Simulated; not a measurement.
# AlH2− (singlet): one geometry, many settings at a displaced geometry (v2)

What do other methods and options give for AlH2− (singlet) at this geometry, and how long do they take?

Computed with an electronic-structure code, Gaussian basis. Level: the settings change from run to run.

18 further runs of the same task are left out: 6 that didn't finish, 12 set aside as unsound or not needed.

## (1) The system

The geometry is a PBE0/def2-TZVPD stationary point (not a proven minimum) with its atoms shifted at random (size 0.100 Å).

3 atoms, charge -1, spin multiplicity 1.

Atoms are counted from 1 here; the program's logs count them from 0.

Bond lengths: Al1–H2 1.702 Å, Al1–H3 1.685 Å. Angles: H2–Al1–H3 93.1°.

## (2) CCSD(T) on RHF/6-31G*

in.yaml reads:

```yaml
crystal:
  periodic: [false, false, false]
  atoms:
    - {symbol: Al, position_ang: [0.008799, -0.080504, -0.000522]}
    - {symbol: H, position_ang: [-0.156076, 1.093710, -1.221809]}
    - {symbol: H, position_ang: [-0.079455, 1.061287, 1.235772]}
basis:
  gaussian: {orbitals: "6-31G*"}
total_charge: -1
magnetization: {spin_polarized: false}
correlation: {method: ccsd_t, electrons: outside_noble_gas}
scf: {omitted_lower_state_checks: [cluster_reference]}
```

Command:

```bash
dft run in.yaml --threads 1 --pin off --events-out ev --progress --plain --max-ram 2393MiB
```

Standard output (excerpt; [...] marks lines left out):

```text
Functional definition: HF
  name "HF"
  cite "Fock, Z. Phys. 61, 126 (1930) doi:10.1007/BF01340294"
  parent pbe
[...]
229 factors; integrals over basis functions are off by at most 5.7e-4 eV
[...]
mean field -6612.45701674 eV, -243.0033132808 hartree, gradient 1.6e-6 eV, S^2 0.000000; 0 other end points of the search recorded, 0 dependent functions left out; unrestricted orbitals would lower it
5 core orbitals not correlated: weight in the atoms' cores, before any rotation towards them, 1.000 or more for the frozen orbitals, at most 0.000 for the correlated occupied ones
reference -6612.45701674 eV, -243.0033132808 hartree; 3, 3 occupied and 15, 15 virtual orbitals, 229 factors
second order -1.52347460 eV of doubles, -0.00000000 eV of singles
cycle   1  -1.90246260 eV  change   -3.8e-1 eV  update   6.6e-2
[...]
cycle  10  -2.12348865 eV  change   -6.5e-7 eV  update   1.6e-6
perturbative correction -0.04142712 eV, -0.0015224187 hartree
Total energy: -6614.62193251 eV, -243.0828724680 hartree
Checks for a lower state left out: cluster_reference
```

It took 0.12 s on 1 thread of Intel Xeon 6975P-C, shared host.

From the report: correlation -2.1649 eV; T1 0.018; largest double amplitude 0.11.

## (3) MRCISD+Q(6,5)/6-31++G**

in.yaml reads:

```yaml
crystal:
  periodic: [false, false, false]
  atoms:
    - {symbol: Al, position_ang: [0.008799, -0.080504, -0.000522]}
    - {symbol: H, position_ang: [-0.156076, 1.093710, -1.221809]}
    - {symbol: H, position_ang: [-0.079455, 1.061287, 1.235772]}
basis:
  gaussian: {orbitals: "6-31++G**"}
total_charge: -1
correlation: {method: fic_mrcisd_q, electrons: outside_noble_gas, active_space: {window: {electrons: 6, orbitals: 5}, states: [{multiplicity: 1, weights: [0.5, 1, 1, 1]}]}}
accuracy: high
```

Launched as before.

Standard output:

```text
Functional definition: HF
  name "HF"
  cite "Fock, Z. Phys. 61, 126 (1930) doi:10.1007/BF01340294"
  parent pbe
  exchange = exact_x
  correlation = 0
614 factors; integrals over basis functions are off by at most 3.3e-9 eV
mean field evaluation 1: about -6612.2214 eV, gradient 7.6e0 eV
mean field evaluation 2: about -6612.2241 eV, gradient 7.6e0 eV
mean field evaluation 4: about -6612.7212 eV, gradient 6.9e-1 eV
mean field evaluation 8: about -6612.7313 eV, gradient 2.2e-3 eV
mean field -6612.73125011 eV, -243.0133911715 hartree, gradient 7.8e-8 eV, S^2 0.000000; 0 other end points of the search recorded, 0 dependent functions left out; unrestricted orbitals would lower it
reference -6612.73125011 eV, -243.0133911715 hartree; 8, 8 occupied and 27, 27 virtual orbitals, 614 factors
state -6612.51124505 eV, -243.0053061343 hartree
state -6611.03285573 eV, -242.9509763292 hartree
state -6610.14737574 eV, -242.9184355396 hartree
state -6608.58592032 eV, -242.8610531112 hartree
contracted CI cycle   1: correlation 0.00000000 eV, 0.0000000000 hartree, residual 1.14e1 eV
contracted CI cycle   2: correlation -2.41234556 eV, -0.0886520641 hartree, residual 2.32e0 eV
contracted CI cycle   3: correlation -2.57667293 eV, -0.0946909835 hartree, residual 7.06e-1 eV
contracted CI cycle   4: correlation -2.58753918 eV, -0.0950903111 hartree, residual 1.99e-1 eV
contracted CI cycle   5: correlation -2.58857126 eV, -0.0951282392 hartree, residual 5.23e-2 eV
contracted CI cycle   6: correlation -2.58865966 eV, -0.0951314880 hartree, residual 1.82e-2 eV
contracted CI cycle   7: correlation -2.58866780 eV, -0.0951317871 hartree, residual 6.03e-3 eV
contracted CI cycle   8: correlation -2.58866853 eV, -0.0951318140 hartree, residual 1.82e-3 eV
contracted CI cycle   9: correlation -2.58866861 eV, -0.0951318166 hartree, residual 5.05e-4 eV
contracted CI cycle  10: correlation -2.58866861 eV, -0.0951318168 hartree, residual 1.55e-4 eV
contracted CI cycle  11: correlation -2.58866861 eV, -0.0951318168 hartree, residual 4.07e-5 eV
contracted CI cycle  12: correlation -2.58866861 eV, -0.0951318168 hartree, residual 1.18e-5 eV
contracted CI cycle  13: correlation -2.58866861 eV, -0.0951318168 hartree, residual 3.10e-6 eV
contracted CI cycle  14: correlation -2.58866861 eV, -0.0951318168 hartree, residual 1.01e-6 eV
contracted CI cycle  15: correlation -2.58866861 eV, -0.0951318168 hartree, residual 3.08e-7 eV
state -6612.51124505 eV, -243.0053061343 hartree; corrected -6615.34711538 eV, -243.1095224468 hartree
contracted CI cycle   1: correlation 0.00000000 eV, 0.0000000000 hartree, residual 1.08e1 eV
contracted CI cycle   2: correlation -2.20825723 eV, -0.0811519564 hartree, residual 2.35e0 eV
contracted CI cycle   3: correlation -2.36456361 eV, -0.0868961100 hartree, residual 6.91e-1 eV
contracted CI cycle   4: correlation -2.37565002 eV, -0.0873035279 hartree, residual 1.92e-1 eV
contracted CI cycle   5: correlation -2.37652315 eV, -0.0873356148 hartree, residual 4.72e-2 eV
contracted CI cycle   6: correlation -2.37660151 eV, -0.0873384946 hartree, residual 1.70e-2 eV
contracted CI cycle   7: correlation -2.37660979 eV, -0.0873387987 hartree, residual 5.29e-3 eV
contracted CI cycle   8: correlation -2.37661053 eV, -0.0873388262 hartree, residual 1.62e-3 eV
contracted CI cycle   9: correlation -2.37661060 eV, -0.0873388286 hartree, residual 4.82e-4 eV
contracted CI cycle  10: correlation -2.37661061 eV, -0.0873388288 hartree, residual 1.63e-4 eV
contracted CI cycle  11: correlation -2.37661061 eV, -0.0873388289 hartree, residual 4.93e-5 eV
contracted CI cycle  12: correlation -2.37661061 eV, -0.0873388289 hartree, residual 1.65e-5 eV
contracted CI cycle  13: correlation -2.37661061 eV, -0.0873388289 hartree, residual 4.91e-6 eV
contracted CI cycle  14: correlation -2.37661061 eV, -0.0873388289 hartree, residual 1.36e-6 eV
contracted CI cycle  15: correlation -2.37661061 eV, -0.0873388289 hartree, residual 4.15e-7 eV
state -6611.03285573 eV, -242.9509763292 hartree; corrected -6613.59994199 eV, -243.0453150091 hartree
contracted CI cycle   1: correlation 0.00000000 eV, 0.0000000000 hartree, residual 1.05e1 eV
contracted CI cycle   2: correlation -2.03033773 eV, -0.0746135355 hartree, residual 2.28e0 eV
contracted CI cycle   3: correlation -2.15062444 eV, -0.0790339903 hartree, residual 6.31e-1 eV
contracted CI cycle   4: correlation -2.16216018 eV, -0.0794579210 hartree, residual 2.23e-1 eV
contracted CI cycle   5: correlation -2.16369851 eV, -0.0795144536 hartree, residual 8.06e-2 eV
contracted CI cycle   6: correlation -2.16402100 eV, -0.0795263050 hartree, residual 4.56e-2 eV
contracted CI cycle   7: correlation -2.16408883 eV, -0.0795287977 hartree, residual 1.66e-2 eV
contracted CI cycle   8: correlation -2.16409759 eV, -0.0795291197 hartree, residual 5.93e-3 eV
contracted CI cycle   9: correlation -2.16409874 eV, -0.0795291618 hartree, residual 2.13e-3 eV
contracted CI cycle  10: correlation -2.16409888 eV, -0.0795291671 hartree, residual 8.07e-4 eV
contracted CI cycle  11: correlation -2.16409890 eV, -0.0795291677 hartree, residual 2.73e-4 eV
contracted CI cycle  12: correlation -2.16409890 eV, -0.0795291678 hartree, residual 9.92e-5 eV
contracted CI cycle  13: correlation -2.16409890 eV, -0.0795291678 hartree, residual 2.93e-5 eV
contracted CI cycle  14: correlation -2.16409890 eV, -0.0795291678 hartree, residual 1.00e-5 eV
contracted CI cycle  15: correlation -2.16409890 eV, -0.0795291678 hartree, residual 3.58e-6 eV
contracted CI cycle  16: correlation -2.16409890 eV, -0.0795291678 hartree, residual 1.15e-6 eV
state -6610.14737574 eV, -242.9184355396 hartree; corrected -6612.48176600 eV, -243.0042227995 hartree
contracted CI cycle   1: correlation 0.00000000 eV, 0.0000000000 hartree, residual 1.05e1 eV
contracted CI cycle   2: correlation -2.46612097 eV, -0.0906282741 hartree, residual 2.50e0 eV
contracted CI cycle   3: correlation -2.62425497 eV, -0.0964395915 hartree, residual 6.94e-1 eV
contracted CI cycle   4: correlation -2.63925001 eV, -0.0969906491 hartree, residual 2.30e-1 eV
contracted CI cycle   5: correlation -2.64086510 eV, -0.0970500023 hartree, residual 8.29e-2 eV
contracted CI cycle   6: correlation -2.64122619 eV, -0.0970632723 hartree, residual 4.94e-2 eV
contracted CI cycle   7: correlation -2.64132518 eV, -0.0970669100 hartree, residual 2.39e-2 eV
contracted CI cycle   8: correlation -2.64134965 eV, -0.0970678091 hartree, residual 1.39e-2 eV
contracted CI cycle   9: correlation -2.64135715 eV, -0.0970680850 hartree, residual 7.35e-3 eV
contracted CI cycle  10: correlation -2.64135966 eV, -0.0970681771 hartree, residual 4.25e-3 eV
contracted CI cycle  11: correlation -2.64136092 eV, -0.0970682236 hartree, residual 3.30e-3 eV
contracted CI cycle  12: correlation -2.64136137 eV, -0.0970682399 hartree, residual 1.55e-3 eV
contracted CI cycle  13: correlation -2.64136145 eV, -0.0970682429 hartree, residual 6.06e-4 eV
contracted CI cycle  14: correlation -2.64136146 eV, -0.0970682433 hartree, residual 2.06e-4 eV
contracted CI cycle  15: correlation -2.64136146 eV, -0.0970682433 hartree, residual 7.18e-5 eV
contracted CI cycle  16: correlation -2.64136146 eV, -0.0970682434 hartree, residual 2.73e-5 eV
contracted CI cycle  17: correlation -2.64136146 eV, -0.0970682434 hartree, residual 1.03e-5 eV
contracted CI cycle  18: correlation -2.64136146 eV, -0.0970682434 hartree, residual 4.10e-6 eV
contracted CI cycle  19: correlation -2.64136146 eV, -0.0970682434 hartree, residual 1.61e-6 eV
contracted CI cycle  20: correlation -2.64136146 eV, -0.0970682434 hartree, residual 6.12e-7 eV
contracted CI cycle  21: correlation -2.64136146 eV, -0.0970682434 hartree, residual 2.11e-7 eV
contracted CI cycle  22: correlation -2.64136146 eV, -0.0970682434 hartree, residual 8.59e-8 eV
contracted CI cycle  23: correlation -2.64136146 eV, -0.0970682434 hartree, residual 4.34e-8 eV
contracted CI cycle  24: correlation -2.64136146 eV, -0.0970682434 hartree, residual 2.40e-8 eV
state -6608.58592032 eV, -242.8610531112 hartree; corrected -6611.67277841 eV, -242.9744930537 hartree
Total energy: -6612.97944117 eV, -243.0225120245 hartree
```

Run time: 1.1 s. Hardware: 1 thread of Intel Xeon 6975P-C, shared host.

From the report: 52 determinants; active occupations (of the averaged states) 2.00, 1.99, 0.88, 0.85, 0.28.

## (4) CCSDT(Q) on RHF/STO-3G

in.yaml reads:

```yaml
crystal:
  periodic: [false, false, false]
  atoms:
    - {symbol: Al, position_ang: [0.008799, -0.080504, -0.000522]}
    - {symbol: H, position_ang: [-0.156076, 1.093710, -1.221809]}
    - {symbol: H, position_ang: [-0.079455, 1.061287, 1.235772]}
basis:
  gaussian: {orbitals: STO-3G}
total_charge: -1
magnetization: {spin_polarized: false}
correlation: {method: ccsdt_q, electrons: valence}
```

Launched as before.

Standard output (excerpt; [...] marks lines left out):

```text
Functional definition: HF
  name "HF"
  cite "Fock, Z. Phys. 61, 126 (1930) doi:10.1007/BF01340294"
  parent pbe
[...]
162 factors; integrals over basis functions are off by at most 2.6e-8 eV
[...]
mean field -6525.90824147 eV, -239.8227044547 hartree, gradient 1.0e-6 eV, S^2 0.000000; 0 other end points of the search recorded, 0 dependent functions left out
5 core orbitals not correlated: weight in the atoms' cores, before any rotation towards them, 1.000 or more for the frozen orbitals, at most 0.000 for the correlated occupied ones
reference -6525.90824147 eV, -239.8227044547 hartree; 3, 3 occupied and 3, 3 virtual orbitals, 162 factors
second order -0.78369167 eV of doubles, -0.00000000 eV of singles
cycle   1  -1.03352014 eV  change   -2.5e-1 eV  update   5.3e-2
[...]
cycle  10  -1.20888435 eV  change    2.4e-7 eV  update   1.0e-7
perturbative correction -0.00023399 eV, -0.0000085989 hartree
Total energy: -6527.11735982 eV, -239.8671387342 hartree
```

It took 0.15 s on 1 thread of Intel Xeon 6975P-C, shared host.

From the report: correlation -1.2091 eV; T1 0.011; largest double amplitude 0.12.

(Continued in part 2 of 2.)
